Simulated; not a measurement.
**SiHO₂ (quartet): wB97M-V, B2PLYP over vertical spin and charge gaps, def2-QZVPP**

How well do these functionals follow the top wave-function level for SiHO₂ (quartet) over vertical spin and charge gaps?

The runs use an electronic-structure code, Gaussian basis; def2-QZVPP, all electrons in the functionals, frozen cores in the correlation of double hybrids and RPA.

The runs, in order: wB97M-V, B2PLYP, at charge 0, quartet; charge 0, doublet; charge 0, sextet; charge 1, triplet; charge 1, quintet.

3 further runs of the same task are left out: 1 that didn't finish, 2 set aside as unsound or not needed.

### 1 The geometry

The geometry is a PBE0/def2-TZVP stationary point (not a proven minimum).

4 atoms, charge 0, spin multiplicity 4.

Atoms are counted from 1 here; the program's logs count them from 0.

Bond lengths: Si1–O2 1.675 Å, Si1–O3 1.675 Å, Si1–H4 1.518 Å. Angles: O2–Si1–O3 108.7°, O2–Si1–H4 103.2°, O3–Si1–H4 103.2°.

No dispersion term is added; wB97M-V holds VV10 nonlocal correlation.

The geometry shown and the zero of energy belong to the point charge 0, quartet. The yardstick, UCCSD(T), and other wave-function levels (R restricted, U unrestricted, valence and pair active spaces) come from earlier runs.

### 2 wB97M-V, charge 0, quartet

File in.yaml:

```yaml
crystal:
  periodic: [false, false, false]
  atoms:
    - {symbol: Si, position_ang: [-0.131469, -0.484771, 0.000000]}
    - {symbol: O, position_ang: [0.080687, 0.468628, -1.360578]}
    - {symbol: O, position_ang: [0.080687, 0.468628, 1.360578]}
    - {symbol: H, position_ang: [1.101729, -1.369640, 0.000000]}
basis:
  gaussian: {orbitals: "def2-QZVPP.json"}
magnetization: {spin_polarized: true, initial_magnetization: 3}
hamiltonian: {xc: {name: wB97M-V}}
output: {orbitals: {seedname: orbitals}}
```

Command:

```sh
$ dft run in.yaml --threads 1 --pin off --events-out ev --progress --plain --max-ram 2393MiB
```

The log of the run:

```text
Functional definition: wB97M-V
  name "wB97M-V"
  cite "Mardirossian & Head-Gordon, J. Chem. Phys. 144, 214110 (2016) doi:10.1063/1.4952647"
  cite "Becke, J. Chem. Phys. 107, 8554 (1997) doi:10.1063/1.475007"
  cite "Vydrov & Van Voorhis, J. Chem. Phys. 133, 244103 (2010) doi:10.1063/1.3521275"
  # Of w^i u^j: cxij and so on, Table III.
  parameter omega = 0.3/bohr
  parameter cx = 0.15
  parameter cx01 = 1.007
  parameter cx10 = 0.259
  parameter css00 = 0.443
  parameter css04 = -1.437
  parameter css10 = -4.535
  parameter css20 = -3.390
  parameter css43 = 4.278
  parameter cos00 = 1.000
  parameter cos10 = 1.358
  parameter cos20 = 2.924
  parameter cos21 = -8.812
  parameter cos60 = -1.390
  parameter cos61 = 9.142
  parameter b = 6.0
  parameter c = 0.01
  gx(w, u) = 1 - cx + cx01*u + cx10*w
  gss(w, u) = css00 + css04*u^4 + css10*w + css20*w^2 + css43*w^4*u^3
  gos(w, u) = cos00 + cos10*w + (cos20 + cos21*u)*w^2 + (cos60 + cos61*u)*w^6
  exchange = spin_sum(e_x_unif_sr(omega)*gx(b97_w, b97_u_x)) + cx*exact_x_sr(omega) + exact_x_lr(omega)
  correlation = spin_sum(e_c_pw_mod_same_spin*gss(b97_w, b97_u_same))
      + integral(e_c_pw_mod_opposite_spin*gos(b97_w_opposite, b97_u_opposite)) + vv10(b, c)
775 factors; their error is unknown
170 factors; integrals over basis functions are off by at most 1.5e-5 eV
mean field evaluation 1: about -11980.1201 eV, gradient 2.9e1 eV
mean field evaluation 2: about -11979.2278 eV, gradient 3.6e1 eV
mean field evaluation 4: about -11983.9500 eV, gradient 2.2e0 eV
mean field evaluation 8: about -11984.4410 eV, gradient 2.7e-1 eV
mean field evaluation 16: about -11984.4874 eV, gradient 2.2e-1 eV
mean field evaluation 32: about -11984.4074 eV, gradient 3.5e-1 eV
mean field -11984.48945067 eV, -440.4218639335 hartree, gradient 8.1e-6 eV, S^2 3.761384; 3 other end points of the search recorded, 0 dependent functions left out
reference -11984.48949432 eV, -440.4218655376 hartree; 17, 14 occupied and 197, 200 virtual orbitals, 775 factors
Total energy: -11984.48949432 eV, -440.4218655376 hartree
```

Wall time 64 s (1 thread of Arm Neoverse V2, shared host); peak memory 0.74 GiB.

From the report: ⟨S²⟩ of the determinant 3.761 (pure quartet: 3.75).

### 3 wB97M-V, charge 0, doublet

in.yaml: that of step 2 with these lines changed.

```diff
@@ -9,3 +9,3 @@
   gaussian: {orbitals: "def2-QZVPP.json"}
-magnetization: {spin_polarized: true, initial_magnetization: 3}
+magnetization: {spin_polarized: true, initial_magnetization: 1}
 hamiltonian: {xc: {name: wB97M-V}}
```

The command is unchanged.

The log of the run:

```text
Functional definition: wB97M-V
  name "wB97M-V"
  cite "Mardirossian & Head-Gordon, J. Chem. Phys. 144, 214110 (2016) doi:10.1063/1.4952647"
  cite "Becke, J. Chem. Phys. 107, 8554 (1997) doi:10.1063/1.475007"
  cite "Vydrov & Van Voorhis, J. Chem. Phys. 133, 244103 (2010) doi:10.1063/1.3521275"
  # Of w^i u^j: cxij and so on, Table III.
  parameter omega = 0.3/bohr
  parameter cx = 0.15
  parameter cx01 = 1.007
  parameter cx10 = 0.259
  parameter css00 = 0.443
  parameter css04 = -1.437
  parameter css10 = -4.535
  parameter css20 = -3.390
  parameter css43 = 4.278
  parameter cos00 = 1.000
  parameter cos10 = 1.358
  parameter cos20 = 2.924
  parameter cos21 = -8.812
  parameter cos60 = -1.390
  parameter cos61 = 9.142
  parameter b = 6.0
  parameter c = 0.01
  gx(w, u) = 1 - cx + cx01*u + cx10*w
  gss(w, u) = css00 + css04*u^4 + css10*w + css20*w^2 + css43*w^4*u^3
  gos(w, u) = cos00 + cos10*w + (cos20 + cos21*u)*w^2 + (cos60 + cos61*u)*w^6
  exchange = spin_sum(e_x_unif_sr(omega)*gx(b97_w, b97_u_x)) + cx*exact_x_sr(omega) + exact_x_lr(omega)
  correlation = spin_sum(e_c_pw_mod_same_spin*gss(b97_w, b97_u_same))
      + integral(e_c_pw_mod_opposite_spin*gos(b97_w_opposite, b97_u_opposite)) + vv10(b, c)
775 factors; their error is unknown
170 factors; integrals over basis functions are off by at most 1.5e-5 eV
mean field evaluation 1: about -11974.6530 eV, gradient 5.0e1 eV
mean field evaluation 2: about -11951.9021 eV, gradient 9.2e1 eV
mean field evaluation 4: about -11984.9372 eV, gradient 2.0e0 eV
mean field evaluation 8: about -11985.0183 eV, gradient 1.4e-1 eV
mean field evaluation 16: about -11985.0243 eV, gradient 7.1e-3 eV
mean field evaluation 32: about -11985.1419 eV, gradient 9.5e-1 eV
mean field evaluation 64: about -11985.5605 eV, gradient 3.8e0 eV
mean field -11985.82988375 eV, -440.4711239404 hartree, gradient 4.5e-6 eV, S^2 0.962860; 6 other end points of the search recorded, 0 dependent functions left out
reference -11985.82992759 eV, -440.4711255516 hartree; 16, 15 occupied and 198, 199 virtual orbitals, 775 factors
Total energy: -11985.82992759 eV, -440.4711255516 hartree
```

It took 1.8 min on 1 thread of Arm Neoverse V2, shared host; peak memory 0.78 GiB.

From the report: ⟨S²⟩ of the determinant 0.963 (pure doublet: 0.75).

From charge 0, quartet: -129.3 kJ/mol.

### 4 wB97M-V, charge 0, sextet

in.yaml: that of step 3 with these lines changed.

```diff
@@ -9,3 +9,3 @@
   gaussian: {orbitals: "def2-QZVPP.json"}
-magnetization: {spin_polarized: true, initial_magnetization: 1}
+magnetization: {spin_polarized: true, initial_magnetization: 5}
 hamiltonian: {xc: {name: wB97M-V}}
```

The command is unchanged.

The log of the run:

```text
Functional definition: wB97M-V
  name "wB97M-V"
  cite "Mardirossian & Head-Gordon, J. Chem. Phys. 144, 214110 (2016) doi:10.1063/1.4952647"
  cite "Becke, J. Chem. Phys. 107, 8554 (1997) doi:10.1063/1.475007"
  cite "Vydrov & Van Voorhis, J. Chem. Phys. 133, 244103 (2010) doi:10.1063/1.3521275"
  # Of w^i u^j: cxij and so on, Table III.
  parameter omega = 0.3/bohr
  parameter cx = 0.15
  parameter cx01 = 1.007
  parameter cx10 = 0.259
  parameter css00 = 0.443
  parameter css04 = -1.437
  parameter css10 = -4.535
  parameter css20 = -3.390
  parameter css43 = 4.278
  parameter cos00 = 1.000
  parameter cos10 = 1.358
  parameter cos20 = 2.924
  parameter cos21 = -8.812
  parameter cos60 = -1.390
  parameter cos61 = 9.142
  parameter b = 6.0
  parameter c = 0.01
  gx(w, u) = 1 - cx + cx01*u + cx10*w
  gss(w, u) = css00 + css04*u^4 + css10*w + css20*w^2 + css43*w^4*u^3
  gos(w, u) = cos00 + cos10*w + (cos20 + cos21*u)*w^2 + (cos60 + cos61*u)*w^6
  exchange = spin_sum(e_x_unif_sr(omega)*gx(b97_w, b97_u_x)) + cx*exact_x_sr(omega) + exact_x_lr(omega)
  correlation = spin_sum(e_c_pw_mod_same_spin*gss(b97_w, b97_u_same))
      + integral(e_c_pw_mod_opposite_spin*gos(b97_w_opposite, b97_u_opposite)) + vv10(b, c)
775 factors; their error is unknown
170 factors; integrals over basis functions are off by at most 1.5e-5 eV
mean field evaluation 1: about -11974.9519 eV, gradient 1.3e1 eV
mean field evaluation 2: about -11975.7400 eV, gradient 8.3e0 eV
mean field evaluation 4: about -11976.1594 eV, gradient 1.3e0 eV
mean field evaluation 8: about -11976.2333 eV, gradient 1.6e-1 eV
mean field evaluation 16: about -11976.2363 eV, gradient 1.4e-2 eV
mean field evaluation 32: about -11976.2601 eV, gradient 6.5e-1 eV
mean field evaluation 64: about -11976.3088 eV, gradient 2.2e-1 eV
mean field -11976.33368918 eV, -440.1221452268 hartree, gradient 6.9e-6 eV, S^2 8.773395; 9 other end points of the search recorded, 0 dependent functions left out
reference -11976.33373201 eV, -440.1221468009 hartree; 18, 13 occupied and 196, 201 virtual orbitals, 775 factors
Total energy: -11976.33373201 eV, -440.1221468009 hartree
```

Run time: 2.2 min. Hardware: 1 thread of Arm Neoverse V2, shared host; peak memory 0.79 GiB.

From the report: ⟨S²⟩ of the determinant 8.773 (pure sextet: 8.75).

From charge 0, quartet: +786.9 kJ/mol.

### 5 wB97M-V, charge 1, triplet

in.yaml: that of step 4 with these lines changed.

```diff
@@ -9,3 +9,4 @@
   gaussian: {orbitals: "def2-QZVPP.json"}
-magnetization: {spin_polarized: true, initial_magnetization: 5}
+total_charge: 1
+magnetization: {spin_polarized: true, initial_magnetization: 2}
 hamiltonian: {xc: {name: wB97M-V}}
```

Launched as before.

The log of the run:

```text
Functional definition: wB97M-V
  name "wB97M-V"
  cite "Mardirossian & Head-Gordon, J. Chem. Phys. 144, 214110 (2016) doi:10.1063/1.4952647"
  cite "Becke, J. Chem. Phys. 107, 8554 (1997) doi:10.1063/1.475007"
  cite "Vydrov & Van Voorhis, J. Chem. Phys. 133, 244103 (2010) doi:10.1063/1.3521275"
  # Of w^i u^j: cxij and so on, Table III.
  parameter omega = 0.3/bohr
  parameter cx = 0.15
  parameter cx01 = 1.007
  parameter cx10 = 0.259
  parameter css00 = 0.443
  parameter css04 = -1.437
  parameter css10 = -4.535
  parameter css20 = -3.390
  parameter css43 = 4.278
  parameter cos00 = 1.000
  parameter cos10 = 1.358
  parameter cos20 = 2.924
  parameter cos21 = -8.812
  parameter cos60 = -1.390
  parameter cos61 = 9.142
  parameter b = 6.0
  parameter c = 0.01
  gx(w, u) = 1 - cx + cx01*u + cx10*w
  gss(w, u) = css00 + css04*u^4 + css10*w + css20*w^2 + css43*w^4*u^3
  gos(w, u) = cos00 + cos10*w + (cos20 + cos21*u)*w^2 + (cos60 + cos61*u)*w^6
  exchange = spin_sum(e_x_unif_sr(omega)*gx(b97_w, b97_u_x)) + cx*exact_x_sr(omega) + exact_x_lr(omega)
  correlation = spin_sum(e_c_pw_mod_same_spin*gss(b97_w, b97_u_same))
      + integral(e_c_pw_mod_opposite_spin*gos(b97_w_opposite, b97_u_opposite)) + vv10(b, c)
775 factors; their error is unknown
170 factors; integrals over basis functions are off by at most 1.5e-5 eV
mean field evaluation 1: about -11958.0638 eV, gradient 6.3e1 eV
mean field evaluation 2: about -11925.3084 eV, gradient 1.1e2 eV
mean field evaluation 4: about -11974.4103 eV, gradient 3.9e0 eV
mean field evaluation 8: about -11975.2568 eV, gradient 4.8e-1 eV
mean field evaluation 16: about -11975.3038 eV, gradient 1.0e-1 eV
mean field evaluation 32: about -11975.3098 eV, gradient 2.1e-4 eV
mean field -11975.30977943 eV, -440.0845172375 hartree, gradient 1.1e-5 eV, S^2 2.015097; 3 other end points of the search recorded, 0 dependent functions left out
reference -11975.30981961 eV, -440.0845187141 hartree; 16, 14 occupied and 198, 200 virtual orbitals, 775 factors
Total energy: -11975.30981961 eV, -440.0845187141 hartree
```

It took 67 s on 1 thread of Arm Neoverse V2, shared host; peak memory 0.73 GiB.

From the report: ⟨S²⟩ of the determinant 2.015 (pure triplet: 2.00).

From charge 0, quartet: +885.7 kJ/mol.

### 6 wB97M-V, charge 1, quintet

in.yaml: that of step 5 with these lines changed.

```diff
@@ -10,3 +10,3 @@
 total_charge: 1
-magnetization: {spin_polarized: true, initial_magnetization: 2}
+magnetization: {spin_polarized: true, initial_magnetization: 4}
 hamiltonian: {xc: {name: wB97M-V}}
```

Launched as before.

The log of the run:

```text
Functional definition: wB97M-V
  name "wB97M-V"
  cite "Mardirossian & Head-Gordon, J. Chem. Phys. 144, 214110 (2016) doi:10.1063/1.4952647"
  cite "Becke, J. Chem. Phys. 107, 8554 (1997) doi:10.1063/1.475007"
  cite "Vydrov & Van Voorhis, J. Chem. Phys. 133, 244103 (2010) doi:10.1063/1.3521275"
  # Of w^i u^j: cxij and so on, Table III.
  parameter omega = 0.3/bohr
  parameter cx = 0.15
  parameter cx01 = 1.007
  parameter cx10 = 0.259
  parameter css00 = 0.443
  parameter css04 = -1.437
  parameter css10 = -4.535
  parameter css20 = -3.390
  parameter css43 = 4.278
  parameter cos00 = 1.000
  parameter cos10 = 1.358
  parameter cos20 = 2.924
  parameter cos21 = -8.812
  parameter cos60 = -1.390
  parameter cos61 = 9.142
  parameter b = 6.0
  parameter c = 0.01
  gx(w, u) = 1 - cx + cx01*u + cx10*w
  gss(w, u) = css00 + css04*u^4 + css10*w + css20*w^2 + css43*w^4*u^3
  gos(w, u) = cos00 + cos10*w + (cos20 + cos21*u)*w^2 + (cos60 + cos61*u)*w^6
  exchange = spin_sum(e_x_unif_sr(omega)*gx(b97_w, b97_u_x)) + cx*exact_x_sr(omega) + exact_x_lr(omega)
  correlation = spin_sum(e_c_pw_mod_same_spin*gss(b97_w, b97_u_same))
      + integral(e_c_pw_mod_opposite_spin*gos(b97_w_opposite, b97_u_opposite)) + vv10(b, c)
775 factors; their error is unknown
170 factors; integrals over basis functions are off by at most 1.5e-5 eV
mean field evaluation 1: about -11964.5948 eV, gradient 4.2e1 eV
mean field evaluation 2: about -11962.8537 eV, gradient 5.0e1 eV
mean field evaluation 4: about -11971.9940 eV, gradient 2.1e0 eV
mean field evaluation 8: about -11972.2073 eV, gradient 2.2e-1 eV
mean field evaluation 16: about -11972.2124 eV, gradient 1.3e-2 eV
mean field evaluation 32: about -11972.2124 eV, gradient 4.7e-5 eV
mean field -11972.21244643 eV, -439.9706923491 hartree, gradient 7.5e-6 eV, S^2 6.030403; 4 other end points of the search recorded, 0 dependent functions left out
reference -11972.21248902 eV, -439.9706939144 hartree; 17, 13 occupied and 197, 201 virtual orbitals, 775 factors
Total energy: -11972.21248902 eV, -439.9706939144 hartree
```

Run time: 72 s. Hardware: 1 thread of Arm Neoverse V2, shared host; peak memory 0.72 GiB.

From the report: ⟨S²⟩ of the determinant 6.030 (pure quintet: 6.00).

From charge 0, quartet: +1184.6 kJ/mol.

(Part 1 of 2 ends here.)
